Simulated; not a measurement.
Co₂Si in space group Pnma (No. 62; Co on 4c, Co on 4c, Si on 4c), the unnamed program at the PBEsol level (PAW), all energies at zero smearing, with the estimated change up to a 700 eV cutoff added, with one set of potentials and settings (totals compare only within such a set). Cell of 12 atoms (8 Co, 4 Si): -43236.379 eV.

```json
[
 {"element": "Co", "reference phase": "P6_3/mmc, 2 atoms in the cell, spin-polarised", "E (eV/atom)": "-5092.9959"},
 {"element": "Si", "reference phase": "Fd-3m, 2 atoms in the cell", "E (eV/atom)": "-621.4920"}
]
```

Formation energy per atom, worked out: (-43236.379 − 8×(-5092.9959) − 4×(-621.4920))/12 = -0.537 eV/atom (-52 kJ per mol of atoms), at 0 K, without zero-point energy or fitted corrections.

Measured, for comparison: ΔH_f (eV/atom) -0.39 [room temperature; 298 K; as given in Amanda Wang, Ryan Kingsbury, Matthew McDermott et al., Scientific Reports (2021), doi:10.1038/s41598-021-94550-5] against -0.54. The calculation is for a static lattice.

The cell was relaxed with PBEsol under the symmetry of its start. The final state is ferromagnetic, the only order run, not a proven ground state. The references are the lowest solids computed at this level, not always the standard phases.

Potentials: the later of the program's two PAW sets.
